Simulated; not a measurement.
With r²SCAN (plane waves, PAW), ZrSe2 in the CdI2 type structure (P-3m1) relaxes to a = 3.810 Å, c = 6.414 Å. Zr has 6 nearest neighbours from 2.70 Å (octahedral); Se has 3 nearest neighbours from 2.70 Å (trigonal pyramidal). Against the elements it lies at -1.58 eV/atom, with no fitted shifts.

The Kohn–Sham gap is 0.76 eV (indirect). The valence maximum lies at Γ and the conduction minimum at L (3 equivalent valleys).

Measured, for comparison: gap (eV) 1.18 [fundamental, indirect; temperature not stated; sources disagree; as given in Miłosz Rybak, Tomasz Woźniak, Magdalena Birowska et al., Nanomaterials (2022), arXiv:2210.12074] against 0.76 (no spin–orbit coupling); a (Å) 3.770 [temperature not stated; as given in Torbjörn Björkman, The Journal of Chemical Physics (2014), arXiv:1406.2436] against 3.810; c (Å) 6.122 [temperature not stated; as given in Torbjörn Björkman, The Journal of Chemical Physics (2014), arXiv:1406.2436] against 6.414. The calculation is for a static lattice.

Symmetry was held in the r²SCAN relaxation. No spin polarisation was allowed. A crystal of weakly bound layers computed without a dispersion correction: the cell and the soft elastic constants depend strongly on that. The references are the lowest solids computed at this level, not always the standard phases. Spin–orbit coupling is left out wherever it is not named.

Potentials: the earlier of the program's two PAW sets. The files were generated under PBE; for other functionals the program regenerates the frozen cores, and for LDA and PBEsol the local potential too.
